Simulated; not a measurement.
According to r²SCAN (plane waves, PAW), BaZrO₃ in the cubic perovskite structure (Pm-3m) relaxes to a = 4.205 Å. Ba has 12 nearest neighbours from 2.97 Å (cuboctahedral); Zr has 6 nearest neighbours from 2.10 Å (octahedral). Against the elements it lies at -3.57 eV/atom, with no fitted shifts.

The Kohn–Sham gap is 3.73 eV (indirect). The valence maximum lies at R and the conduction minimum at Γ. HSE06 on the same cell gives 4.69 eV. Gap from r²SCAN with spin–orbit coupling: 3.70 eV.

An equation-of-state fit gives a bulk modulus of 163 GPa. The relaxed-ion elastic constants in GPa are C11 = 319, C12 = 85.5, C44 = 91.0. The elastic constants imply a Debye temperature near 542 K. Perturbation theory gives ε∞ = 4.48. Letting the ions move raises it to ε0 = 54.1. Born charges are O -2.91, Ba +2.71, Zr +6.01 e. The phonon dispersion is unstable, down to 22i cm⁻¹. Without the LO–TO term the highest mode at Γ lies at 495 cm⁻¹. Bader charges are O -1.41, Ba +1.58, Zr +2.64 e.

Measured, for comparison: gap (eV) 5.30 [optical gap; temperature not stated; as given in Woong-Jhae Lee, Hyung Joon Kim, Jeonghun Kang et al., Annual Review of Materials Research (2017), arXiv:1707.09778] against 3.73 (3.70 with spin–orbit coupling); HSE06 4.69; a (Å) 4.191 [temperature not stated; as given in arXiv:1010.1170] against 4.205; B₀ (GPa) 189 [temperature not stated; as given in M. Sepliarsky, R. Machado, S. Tinte et al., Physical review. B. (2023), arXiv:2212.03924] against 163. The calculation is for a static lattice.

The r²SCAN relaxation kept the symmetry of its start; phonons show weakly imaginary modes. The run is not spin-polarised. The references are the lowest solids computed at this level, not always the standard phases (solids in place of the gases). Spin–orbit coupling is left out wherever it is not named.

Potentials: the later of the program's two PAW sets.
